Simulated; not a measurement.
In DFT-r²SCAN with PAW potentials, MgBr2 in the CdI2 type structure (P-3m1) relaxes to a = 3.852 Å, c = 6.528 Å. Mg has 6 nearest neighbours from 2.68 Å (octahedral); Br has 3 nearest neighbours from 2.68 Å (trigonal pyramidal). Its formation energy from the elements is -1.72 eV/atom, with no fitted shifts.

It is gapped at this level: 5.27 eV (smallest direct gap 5.27 eV). The valence maximum lies on the K–Γ line, 89 % of the way from K and the conduction minimum at Γ.

Measured, for comparison: ΔH_f (eV/atom) -1.81 [room temperature; 298 K; as given in Amanda Wang, Ryan Kingsbury, Matthew McDermott et al., Scientific Reports (2021), doi:10.1038/s41598-021-94550-5] against -1.72. The calculation is for a static lattice.

The workflow started from a Materials Project entry (that database holds measured and hypothetical structures alike); the Crystallography Open Database files this formula in space group No. 164, but the cells were not matched. Its standing as an ambient phase is unchecked. The cell was relaxed with r²SCAN under the symmetry of its start; its stability against distortions is not shown here. A crystal of weakly bound layers computed without a dispersion correction: the cell and the soft elastic constants depend strongly on that. The references are the lowest solids computed at this level, not always the standard phases. Scalar-relativistic: spin–orbit coupling is off unless named, which matters more the heavier the elements.

Potentials: the later of the program's two PAW sets.
